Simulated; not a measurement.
A calculation on antiferromagnetic bcc Cr returned lattice constant a 3.056 Å, bulk modulus 89.2 GPa, magnetic moment 3.22 μB.

For reference: lattice constant a 2.877 Å (measured, corrected for temperature and zero-point phonon effects; as tabulated in Levämäki et al. (2014), arXiv:1402.3671); bulk modulus 194 GPa (measured, corrected for temperature and zero-point phonon effects, our sources range from 174 to 205; as tabulated in Levämäki et al. (2014), arXiv:1402.3671).

**Question.** Which level of theory produced these numbers?
A. HSE06
B. PBE
C. BLYP

**Answer.** A, HSE06

Other levels give (B3LYP, also a hybrid, can hardly be told from HSE06 here): B3LYP (VWN-RPA form) 3.057 Å, 91.4 GPa, 3.09 μB; PBE 2.866 Å, 183 GPa, 1.02 μB; BLYP 2.903 Å, 160 GPa, 1.17 μB.

Unless a cell is named, each level is at its own relaxed cell (B3LYP (VWN-RPA form) 14.28, BLYP 12.24, HSE06 14.27, PBE 11.77 Å³/atom).

Spin-polarised runs: B3LYP (VWN-RPA form) (opposed moments), PBE (opposed moments), BLYP (opposed moments), HSE06 (opposed moments).

Caveats: the cell is over a tenth larger than the published one: the level's own overestimate first of all, though a lower magnetic state with smaller moments isn't ruled out (B3LYP (VWN-RPA form), HSE06); the commensurate order stands in for chromium's spin-density wave, and the size of the moments varies much between levels (B3LYP (VWN-RPA form), PBE, BLYP, HSE06). The program's density-functional and Hartree–Fock values are scalar-relativistic unless marked +SOC, with PAW data made under PBE.
